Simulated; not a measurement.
# BH4 (doublet): correlated methods under varied settings at distance B1–H4 along a hydrogen transfer = 1.110 Å

Aim: run BH4 (doublet) at one geometry under a spread of methods and options, and see what each costs and gives.

Program: an electronic-structure code, Gaussian basis. Level of theory: the settings change from run to run. These are calculated values, not measurements.

8 further runs of the same task are left out: 6 that didn't finish, 2 set aside as unsound or not needed.

### 1 What is computed

The geometry derives from fragments relaxed apart (PBE0/def2-TZVP) and kept rigid, so it is no stationary point. A hydrogen atom is moved between rigid fragments.

5 atoms, charge 0, spin multiplicity 2.

Atoms are counted from 1 here; the program's logs count them from 0.

Bond lengths: B1–H2 1.193 Å, B1–H3 1.193 Å, B1–H4 1.110 Å. Angles: H2–B1–H3 120.0°, H2–B1–H4 120.0°, H3–B1–H4 120.0°.

### 2 BCCD(T) on ROHF/6-31G

in.yaml

```yaml
crystal:
  periodic: [false, false, false]
  atoms:
    - {symbol: B, position_ang: [-0.145495, 0.000000, 0.000000]}
    - {symbol: H, position_ang: [-0.742228, 1.033571, 0.000000]}
    - {symbol: H, position_ang: [-0.742228, -1.033571, 0.000000]}
    - {symbol: H, position_ang: [0.964505, 0.000000, 0.000000]}
    - {symbol: H, position_ang: [2.080505, 0.000000, 0.000000]}
basis:
  gaussian: {orbitals: 6-31G}
magnetization: {spin_polarized: false, initial_magnetization: 1}
correlation: {method: bccd_t, electrons: outside_noble_gas}
scf: {lower_state_search: off}
```

Started as:

```
> dft run in.yaml --threads 1 --pin off --events-out ev --progress --plain --max-ram 2393MiB
```

The program printed:

```text
Functional definition: HF
  name "HF"
  cite "Fock, Z. Phys. 61, 126 (1930) doi:10.1007/BF01340294"
  parent pbe
  exchange = exact_x
  correlation = 0
these checks for a lower state are left out or cut short: stability, starts, cluster_reference, orbital_swaps, neighbouring_geometries, increment
254 factors; integrals over basis functions are off by at most 4.2e-4 eV
mean field evaluation 1: about -729.2777 eV, gradient 9.9e0 eV
mean field evaluation 2: about -729.2728 eV, gradient 9.9e0 eV
mean field evaluation 4: about -730.2007 eV, gradient 9.4e-1 eV
mean field evaluation 8: about -730.2176 eV, gradient 3.2e-5 eV
mean field -730.21755238 eV, -26.8350000907 hartree, gradient 1.8e-6 eV, S^2 0.750000; 0 other end points of the search recorded, 0 dependent functions left out
1 core orbitals not correlated: weight in the atoms' cores, before any rotation towards them, 1.000 or more for the frozen orbitals, at most 0.000 for the correlated occupied ones
reference -730.21755238 eV, -26.8350000907 hartree; 4, 3 occupied and 12, 13 virtual orbitals, 254 factors
second order -1.55978208 eV of doubles, -0.03919443 eV of singles
cycle   1  -1.95209341 eV  change   -3.5e-1 eV  update   4.1e-2
cycle   2  -2.08267789 eV  change   -1.3e-1 eV  update   1.6e-2
cycle   3  -2.08866281 eV  change   -6.0e-3 eV  update   5.4e-3
cycle   4  -2.08841147 eV  change    2.5e-4 eV  update   1.6e-3
cycle   5  -2.08799878 eV  change    4.1e-4 eV  update   3.2e-4
cycle   6  -2.08800771 eV  change   -8.9e-6 eV  update   9.9e-5
cycle   7  -2.08802490 eV  change   -1.7e-5 eV  update   2.8e-5
cycle   8  -2.08801994 eV  change    5.0e-6 eV  update   8.6e-6
perturbative correction -0.02463488 eV, -0.0009053153 hartree
Total energy: -732.33020721 eV, -26.9126387236 hartree
Checks for a lower state left out: stability, starts, cluster_reference, orbital_swaps, neighbouring_geometries, increment
```

It took 0.51 s on 1 thread of Intel Xeon Platinum 8259CL at 2.50GHz, shared host.

From the report: correlation -2.1127 eV; largest double amplitude 0.04.

### 3 CCSDT on UHF/6-31G

in.yaml: that of step 2 with these lines changed.

```diff
@@ -10,4 +10,4 @@
   gaussian: {orbitals: 6-31G}
-magnetization: {spin_polarized: false, initial_magnetization: 1}
-correlation: {method: bccd_t, electrons: outside_noble_gas}
-scf: {lower_state_search: off}
+magnetization: {spin_polarized: true, initial_magnetization: 1}
+correlation: {method: ccsdt, electrons: outside_noble_gas, diis_vectors: 12}
+output: {forces: true}
```

Launched as before.

The program printed, cut to the lines that bear on the results:

```text
Functional definition: HF
  name "HF"
  cite "Fock, Z. Phys. 61, 126 (1930) doi:10.1007/BF01340294"
  parent pbe
[...]
382 factors; integrals over basis functions are off by at most 2.2e-7 eV
[...]
mean field -730.28372599 eV, -26.8374319259 hartree, gradient 2.4e-6 eV, S^2 0.755971; 2 other end points of the search recorded, 0 dependent functions left out
determinant -730.28372599 eV, -26.8374319259 hartree, with singles and doubles -732.30599922 eV, -26.9117490967 hartree
determinant -727.03545608 eV, -26.7180602086 hartree, with singles and doubles -729.80917523 eV, -26.8199925073 hartree
1 core orbitals not correlated: weight in the atoms' cores, before any rotation towards them, 1.000 or more for the frozen orbitals, at most 0.000 for the correlated occupied ones
reference -730.28372599 eV, -26.8374319259 hartree; 4, 3 occupied and 12, 13 virtual orbitals, 382 factors
second order -1.54098607 eV of doubles, -0.00000000 eV of singles
cycle   1  -1.88141405 eV  change   -3.4e-1 eV  update   4.1e-2
[...]
cycle  12  -2.05451491 eV  change  -1.8e-10 eV  update   4.8e-7
[...]
Total energy: -732.33824089 eV, -26.9129339561 hartree
Atom 0 at    -0.145495     0.000000     0.000000 Å, force    -3.965517     0.000000    -0.000000 eV/Å
Atom 1 at    -0.742228     1.033571     0.000000 Å, force    -0.136046     0.243603    -0.000000 eV/Å
Atom 2 at    -0.742228    -1.033571     0.000000 Å, force    -0.136046    -0.243603     0.000000 eV/Å
Atom 3 at     0.964505     0.000000     0.000000 Å, force     2.249715    -0.000000    -0.000000 eV/Å
Atom 4 at     2.080505     0.000000     0.000000 Å, force     1.987892    -0.000000    -0.000000 eV/Å
Dipole moment:    -0.125009    -0.000000     0.000000 e Å
```

It took 2.8 s on 1 thread of Intel Xeon Platinum 8259CL at 2.50GHz, shared host.

From the report: ⟨S²⟩ of the determinant 0.756 (pure doublet: 0.75); correlation -2.0545 eV; T1 0.007; largest double amplitude 0.05.

### 4 BCCD(T) on ROHF/6-31G

in.yaml: that of step 3 with these lines changed.

```diff
@@ -10,4 +10,4 @@
   gaussian: {orbitals: 6-31G}
-magnetization: {spin_polarized: true, initial_magnetization: 1}
-correlation: {method: ccsdt, electrons: outside_noble_gas, diis_vectors: 12}
-output: {forces: true}
+magnetization: {spin_polarized: false, initial_magnetization: 1}
+hamiltonian: {pseudopotentials: {relativity: scalar}}
+correlation: {method: bccd_t, electrons: all}
```

Same command.

The program printed, cut to the lines that bear on the results:

```text
Functional definition: HF
  name "HF"
  cite "Fock, Z. Phys. 61, 126 (1930) doi:10.1007/BF01340294"
  parent pbe
[...]
254 factors; integrals over basis functions are off by at most 4.2e-4 eV
[...]
mean field -730.39392642 eV, -26.8414817170 hartree, gradient 1.8e-6 eV, S^2 0.750000; 2 other end points of the search recorded, 0 dependent functions left out
determinant -730.39392642 eV, -26.8414817170 hartree, with singles and doubles -732.51342586 eV, -26.9193718849 hartree
determinant -727.09546275 eV, -26.7202654130 hartree, with singles and doubles -730.01928820 eV, -26.8277140163 hartree
reference -730.39392642 eV, -26.8414817170 hartree; 5, 4 occupied and 12, 13 virtual orbitals, 254 factors
second order -1.59260542 eV of doubles, -0.03920495 eV of singles
cycle   1  -2.12043247 eV  change   -9.3e-4 eV  update   2.1e-3
[...]
cycle   6  -2.11962492 eV  change   -8.6e-6 eV  update   6.2e-6
perturbative correction -0.02530295 eV, -0.0009298662 hartree
Total energy: -732.53885429 eV, -26.9203063623 hartree
Relativity: scalar
```

Wall time 1 s (1 thread of Intel Xeon Platinum 8259CL at 2.50GHz, shared host).

From the report: correlation -2.1449 eV; largest double amplitude 0.04.

### 5 CCSDT on UHF/6-31G

in.yaml: that of step 4 with these lines changed.

```diff
@@ -9,5 +9,5 @@
 basis:
-  gaussian: {orbitals: 6-31G}
-magnetization: {spin_polarized: false, initial_magnetization: 1}
-hamiltonian: {pseudopotentials: {relativity: scalar}}
-correlation: {method: bccd_t, electrons: all}
+  gaussian: {orbitals: 6-31G, fitting: {mean_field: def2-universal-jkfit}}
+magnetization: {spin_polarized: true, initial_magnetization: 1}
+correlation: {method: ccsdt, electrons: outside_noble_gas}
+accuracy: high
```

Launched as before.

The program printed, cut to the lines that bear on the results:

```text
Functional definition: HF
  name "HF"
  cite "Fock, Z. Phys. 61, 126 (1930) doi:10.1007/BF01340294"
  parent pbe
[...]
147 factors; integrals over basis functions are off by at most 7.6e-2 eV
[...]
mean field -730.28366016 eV, -26.8374295067 hartree, gradient 7.7e-9 eV, S^2 0.755970; 0 other end points of the search recorded, 0 dependent functions left out
1 core orbitals not correlated: weight in the atoms' cores, before any rotation towards them, 1.000 or more for the frozen orbitals, at most 0.000 for the correlated occupied ones
reference -730.28366016 eV, -26.8374295067 hartree; 4, 3 occupied and 12, 13 virtual orbitals, 147 factors
second order -1.53905408 eV of doubles, -0.00000000 eV of singles
cycle   1  -1.88056133 eV  change   -3.4e-1 eV  update   4.2e-2
[...]
cycle  20  -2.05442168 eV  change  -4.8e-11 eV  update  4.8e-10
Total energy: -732.33808183 eV, -26.9129281108 hartree
```

Wall time 2.3 s (1 thread of Intel Xeon Platinum 8259CL at 2.50GHz, shared host).

From the report: ⟨S²⟩ of the determinant 0.756 (pure doublet: 0.75); correlation -2.0544 eV; T1 0.007; largest double amplitude 0.05.

### 6 CCSD(T) on ROHF/def2-mTZVP

in.yaml: that of step 5 with these lines changed.

```diff
@@ -9,5 +9,4 @@
 basis:
-  gaussian: {orbitals: 6-31G, fitting: {mean_field: def2-universal-jkfit}}
-magnetization: {spin_polarized: true, initial_magnetization: 1}
-correlation: {method: ccsdt, electrons: outside_noble_gas}
-accuracy: high
+  gaussian: {orbitals: def2-mTZVP}
+magnetization: {spin_polarized: false, initial_magnetization: 1}
+correlation: {method: ccsd_t, electrons: outside_noble_gas}
```

The command is unchanged.

The program printed, cut to the lines that bear on the results:

```text
Functional definition: HF
  name "HF"
  cite "Fock, Z. Phys. 61, 126 (1930) doi:10.1007/BF01340294"
  parent pbe
[...]
321 factors; integrals over basis functions are off by at most 9.7e-4 eV
[...]
mean field -730.76430372 eV, -26.8550928319 hartree, gradient 1.0e-6 eV, S^2 0.750000; 1 other end points of the search recorded, 0 dependent functions left out
determinant -730.76430372 eV, -26.8550928319 hartree, with singles and doubles -733.51875199 eV, -26.9563169386 hartree
determinant -727.49468186 eV, -26.7349364446 hartree, with singles and doubles -731.08912221 eV, -26.8670296911 hartree
1 core orbitals not correlated: weight in the atoms' cores, before any rotation towards them, 1.000 or more for the frozen orbitals, at most 0.000 for the correlated occupied ones
reference -730.76430372 eV, -26.8550928319 hartree; 4, 3 occupied and 26, 27 virtual orbitals, 321 factors
second order -2.15897708 eV of doubles, -0.04289148 eV of singles
cycle   1  -2.73726319 eV  change   -8.3e-2 eV  update   1.7e-2
[...]
cycle   8  -2.75171507 eV  change   -1.5e-6 eV  update   5.4e-6
perturbative correction -0.04866262 eV, -0.0017883182 hartree
Total energy: -733.56468140 eV, -26.9580048136 hartree
```

Wall time 0.96 s (1 thread of Intel Xeon Platinum 8259CL at 2.50GHz, shared host).

From the report: correlation -2.8004 eV; T1 0.018; largest double amplitude 0.03.

### 7 CISDT/6-31G

in.yaml: that of step 6 with these lines changed.

```diff
@@ -9,4 +9,4 @@
 basis:
-  gaussian: {orbitals: def2-mTZVP}
+  gaussian: {orbitals: 6-31G}
 magnetization: {spin_polarized: false, initial_magnetization: 1}
-correlation: {method: ccsd_t, electrons: outside_noble_gas}
+correlation: {active_space: {ras: {orbitals: [3, 1, 12], electrons: 7, max_holes: 3, max_particles: 3}, fixed_orbitals: true}}
```

Launched as before.

The program printed:

```text
Functional definition: HF
  name "HF"
  cite "Fock, Z. Phys. 61, 126 (1930) doi:10.1007/BF01340294"
  parent pbe
  exchange = exact_x
  correlation = 0
254 factors; integrals over basis functions are off by at most 4.2e-4 eV
mean field evaluation 1: about -729.2777 eV, gradient 9.9e0 eV
mean field evaluation 2: about -729.2728 eV, gradient 9.9e0 eV
mean field evaluation 4: about -730.2007 eV, gradient 9.4e-1 eV
mean field evaluation 8: about -730.2176 eV, gradient 3.2e-5 eV
mean field -730.21755238 eV, -26.8350000907 hartree, gradient 1.8e-6 eV, S^2 0.750000; 0 other end points of the search recorded, 0 dependent functions left out
reference -730.21755238 eV, -26.8350000907 hartree; 5, 4 occupied and 12, 13 virtual orbitals, 254 factors
state -732.29579588 eV, -26.9113741308 hartree
Total energy: -732.29579588 eV, -26.9113741308 hartree
```

It took 1.1 s on 1 thread of Intel Xeon Platinum 8259CL at 2.50GHz, shared host.

From the report: 12,863 determinants.

### 8 CCSDT(Q) on ROHF/6-31G*

in.yaml: that of step 7 with these lines changed.

```diff
@@ -9,4 +9,6 @@
 basis:
-  gaussian: {orbitals: 6-31G}
+  gaussian: {orbitals: "6-31G*"}
 magnetization: {spin_polarized: false, initial_magnetization: 1}
-correlation: {active_space: {ras: {orbitals: [3, 1, 12], electrons: 7, max_holes: 3, max_particles: 3}, fixed_orbitals: true}}
+correlation: {method: ccsdt_q, electrons: outside_noble_gas, diis_vectors: 4}
+accuracy: high
+scf: {omitted_lower_state_checks: [cluster_reference]}
```

Same command.

The program printed, cut to the lines that bear on the results:

```text
Functional definition: HF
  name "HF"
  cite "Fock, Z. Phys. 61, 126 (1930) doi:10.1007/BF01340294"
  parent pbe
[...]
481 factors; integrals over basis functions are off by at most 2.7e-9 eV
[...]
mean field -730.54321293 eV, -26.8469678952 hartree, gradient 3.3e-8 eV, S^2 0.750000; 0 other end points of the search recorded, 0 dependent functions left out
1 core orbitals not correlated: weight in the atoms' cores, before any rotation towards them, 1.000 or more for the frozen orbitals, at most 0.000 for the correlated occupied ones
reference -730.54321293 eV, -26.8469678952 hartree; 4, 3 occupied and 18, 19 virtual orbitals, 481 factors
second order -2.11147644 eV of doubles, -0.03996865 eV of singles
cycle   1  -2.54804608 eV  change   -4.0e-1 eV  update   4.6e-2
[...]
cycle  22  -2.75394654 eV  change  -3.6e-10 eV  update  4.6e-10
perturbative correction -0.00039734 eV, -0.0000146021 hartree
Total energy: -733.29755681 eV, -26.9481881659 hartree
Checks for a lower state left out: cluster_reference
```

Wall time 4.7 s (1 thread of Intel Xeon Platinum 8259CL at 2.50GHz, shared host).

From the report: correlation -2.7543 eV; T1 0.016; largest double amplitude 0.04.

### 9 CCSDT(Q)/6-31G

in.yaml: that of step 8 with these lines changed.

```diff
@@ -9,6 +9,6 @@
 basis:
-  gaussian: {orbitals: "6-31G*"}
+  gaussian: {orbitals: 6-31G}
 magnetization: {spin_polarized: false, initial_magnetization: 1}
-correlation: {method: ccsdt_q, electrons: outside_noble_gas, diis_vectors: 4}
-accuracy: high
-scf: {omitted_lower_state_checks: [cluster_reference]}
+hamiltonian: {xc: {name: B3LYP}}
+correlation: {method: ccsdt_q, electrons: outside_noble_gas}
+scf: {lower_state_search: full}
```

Same command.

The program printed, cut to the lines that bear on the results:

```text
Functional definition: B3LYP
  name "B3LYP"
  cite "Stephens, Devlin, Chabalowski & Frisch, J. Phys. Chem. 98, 11623 (1994) doi:10.1021/j100096a001"
  cite "Becke, Phys. Rev. A 38, 3098 (1988) doi:10.1103/PhysRevA.38.3098"
  cite "Lee, Yang & Parr, Phys. Rev. B 37, 785 (1988) doi:10.1103/PhysRevB.37.785"
  cite "Vosko, Wilk & Nusair, Can. J. Phys. 58, 1200 (1980) doi:10.1139/p80-159"
[...]
382 factors; integrals over basis functions are off by at most 2.2e-7 eV
[...]
mean field -736.97081121 eV, -27.0831777751 hartree, gradient 1.1e-6 eV, S^2 0.750000; 3 other end points of the search recorded, 0 dependent functions left out
1 core orbitals not correlated: weight in the atoms' cores, before any rotation towards them, 1.000 or more for the frozen orbitals, at most 0.000 for the correlated occupied ones
reference -730.09135448 eV, -26.8303624034 hartree; 4, 3 occupied and 12, 13 virtual orbitals, 382 factors
second order -1.61094106 eV of doubles, -0.12078506 eV of singles
cycle   1  -2.07314712 eV  change   -3.4e-1 eV  update   4.0e-2
[...]
cycle  11  -2.23121275 eV  change   -2.2e-8 eV  update   6.7e-7
perturbative correction -0.00058557 eV, -0.0000215195 hartree
Total energy: -732.32315281 eV, -26.9123794792 hartree
```

It took 5.5 s on 1 thread of Intel Xeon Platinum 8259CL at 2.50GHz, shared host.

From the report: correlation -2.2318 eV; T1 0.018; largest double amplitude 0.05. The orbitals are Kohn-Sham ones, so correlation energy and T1 don't compare with those on Hartree-Fock orbitals.

### 10 The runs in one table


```tsv
level	correlated	functions	energy (eV)	from FCI (meV)	time
BCCD(T) on ROHF/6-31G	outside noble gas	17	-732.3302	8.7	0.51 s
CCSDT on UHF/6-31G	outside noble gas	17	-732.3382	0.7	2.8 s
BCCD(T) on ROHF/6-31G (relativity set)	all	17	-732.5389		1 s
CCSDT on UHF/6-31G	outside noble gas	17	-732.3381	0.8	2.3 s
CCSD(T) on ROHF/def2-mTZVP	outside noble gas	31	-733.5647		0.96 s
CISDT/6-31G	valence	17	-732.2958		1.1 s
CCSDT(Q) on ROHF/6-31G*	outside noble gas	23	-733.2976		4.7 s
CCSDT(Q)/6-31G (on B3LYP orbitals)	outside noble gas	17	-732.3232	15.8	5.5 s
```

### 11 What came out

| quantity | value |
| --- | --- |
| runs | 8 |
| quickest | BCCD(T) on ROHF/6-31G, 0.51 s |
| slowest | CCSDT(Q)/6-31G (on B3LYP orbitals), 5.5 s |

Total energies in different bases, with other cores or another treatment of relativity can't be set against each other. CCSDT(Q)/6-31G (on B3LYP orbitals) took 11 times as long as BCCD(T) on ROHF/6-31G; the jobs differ in more than the method. Among the correlated runs with a miss given, it spans +1 to +16 meV. Cores frozen from Kohn-Sham orbitals shift the total energy.
